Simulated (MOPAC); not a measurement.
Input file for MOPAC: PM6 on SiH4 (SMILES [SiH4]).

```
PM6 1SCF PRECISE CHARGE=0 THREADS=1
H4Si

Si    -0.26225026 1    -0.05828708 1     0.21814180 1
H     -0.04980039 1     1.27412395 1     0.82569890 1
H     -1.64617342 1    -0.50909630 1     0.48457646 1
H      0.69436918 1    -1.02382723 1     0.80310152 1
H     -0.04378069 1     0.02655886 1    -1.24399954 1
```

The log:

```
*******************************************************************************
 **                                                                           **
 **                              MOPAC v23.2.5                                **
 **                                                                           **
 *******************************************************************************
 ** MOPAC's Digital Object Identifier: https://doi.org/10.5281/zenodo.6511958 **
 **                                                                           **
 ** Please cite the open-source release paper for use of this MOPAC version:  **
 ** J. E. Moussa and J. J. P. Stewart (2026)                                  **
 ** MOPAC: An open-source semiempirical molecular orbital program             **
 ** J. Open Source Softw., 11(119), 8025, https://doi.org/10.21105/joss.08025 **
 *******************************************************************************

                              PM6 CALCULATION RESULTS

 *******************************************************************************
 *  PM6        - The PM6 Hamiltonian to be used
 *
 *
 *
 *                 CHARGE ON SYSTEM = 0
 *
 *
 *
 *  PRECISE    - TIGHTER CRITERIA TO BE USED
 *  1SCF       - DO 1 SCF AND THEN STOP
 *  THREADS=1  - MULTI-THREADING NOT USED
 *  T=         - A TIME OF 172800.0 SECONDS REQUESTED
 *  DUMP=N     - RESTART FILE WRITTEN EVERY 7200.0 SECONDS REQUESTED
 *******************************************************************************
PM6 1SCF PRECISE CHARGE=0 THREADS=1
 H4Si

   ATOM   CHEMICAL          X               Y               Z
  NUMBER   SYMBOL      (ANGSTROMS)     (ANGSTROMS)     (ANGSTROMS)

     1      Si         -0.26225026  *  -0.05828708  *   0.21814180  *
     2       H         -0.04980039  *   1.27412395  *   0.82569890  *
     3       H         -1.64617342  *  -0.50909630  *   0.48457646  *
     4       H          0.69436918  *  -1.02382723  *   0.80310152  *
     5       H         -0.04378069  *   0.02655886  *  -1.24399954  *



          CARTESIAN COORDINATES

    NO.       ATOM           X           Y           Z

     1        Si         -0.2623     -0.0583      0.2181
     2         H         -0.0498      1.2741      0.8257
     3         H         -1.6462     -0.5091      0.4846
     4         H          0.6944     -1.0238      0.8031
     5         H         -0.0438      0.0266     -1.2440

 General Reference for PM6:
 "Optimization of Parameters for Semiempirical Methods V: Modification of NDDO Approximations
 and Application to 70 Elements", J. J. P. Stewart, J. Mol. Mod., 13, 1173-1213 (2007)
 URL: https://link.springer.com/article/10.1007/s00894-007-0233-4

           Empirical Formula: H4 Si  =     5 atoms



      MOLECULAR POINT GROUP   :   Td


      RHF CALCULATION, NO. OF DOUBLY OCCUPIED LEVELS = 4


 -------------------------------------------------------------------------------
 PM6 1SCF PRECISE CHARGE=0 THREADS=1
 H4Si



     1SCF WAS SPECIFIED, SO BFGS WAS NOT USED
     SCF FIELD WAS ACHIEVED


                              PM6 CALCULATION
                                                       MOPAC v23.2.5 Linux




          FINAL HEAT OF FORMATION =          7.19139 KCAL/MOL =      30.08878 KJ/MOL


          COSMO AREA              =         80.14 SQUARE ANGSTROMS
          COSMO VOLUME            =         65.74 CUBIC ANGSTROMS

          IONIZATION POTENTIAL    =         11.761816 EV
          HOMO LUMO ENERGIES (EV) =        -11.762  0.851
          NO. OF FILLED LEVELS    =          4
          MOLECULAR WEIGHT        =         32.1171         POINT GROUP:  Td

          MOLECULAR DIMENSIONS (Angstroms)

            Atom       Atom       Distance
            H     3    H     2     2.41757
            H     5    H     4     2.41636
            H     2    H     4     1.70870


          SCF CALCULATIONS        =          1





   ATOM   CHEMICAL          X               Y               Z
  NUMBER   SYMBOL      (ANGSTROMS)     (ANGSTROMS)     (ANGSTROMS)

     1      Si         -0.26225026  *  -0.05828708  *   0.21814180  *
     2       H         -0.04980039  *   1.27412395  *   0.82569890  *
     3       H         -1.64617342  *  -0.50909630  *   0.48457646  *
     4       H          0.69436918  *  -1.02382723  *   0.80310152  *
     5       H         -0.04378069  *   0.02655886  *  -1.24399954  *

                             CARTESIAN COORDINATES

   1   Si       -0.262250260    -0.058287080     0.218141800
   2    H       -0.049800390     1.274123950     0.825698900
   3    H       -1.646173420    -0.509096300     0.484576460
   4    H        0.694369180    -1.023827230     0.803101520
   5    H       -0.043780690     0.026558860    -1.243999540


           Empirical Formula: H4 Si  =     5 atoms



      MOLECULAR POINT GROUP   :   Td


                  EIGENVALUES
 -19.39047 -11.77063 -11.76533 -11.76182   0.85128   0.85159   0.85428   1.53981
   1.53997   2.98188   4.54354   4.54462   4.54580


              NET ATOMIC CHARGES AND DIPOLE CONTRIBUTIONS

  ATOM NO.   TYPE          CHARGE      No. of ELECS.   s-Pop       p-Pop       d-Pop
    1         Si           0.114609        3.8854     1.23220     2.14009     0.51310
    2          H          -0.028669        1.0287     1.02867
    3          H          -0.028679        1.0287     1.02868
    4          H          -0.028669        1.0287     1.02867
    5          H          -0.028591        1.0286     1.02859
 DIPOLE           X         Y         Z       TOTAL
 POINT-CHG.    -0.000    -0.000    -0.000     0.000
 HYBRID        -0.004    -0.001     0.003     0.005
 SUM           -0.005    -0.001     0.003     0.005


          ATOMIC ORBITAL ELECTRON POPULATIONS

     Atom    s        px        py        pz      x^2-y^2     xz        z^2       yz        xy
    1 Si   1.23220   0.71347   0.71323   0.71339   0.11892   0.04554   0.16181   0.08066   0.10617
    2  H   1.02867
    3  H   1.02868
    4  H   1.02867
    5  H   1.02859

 **********************
 *                    *
 * JOB ENDED NORMALLY *
 *                    *
 **********************




 == MOPAC DONE ==
```

The run finished.

Cost: about 0.03 core-seconds (a rough figure).
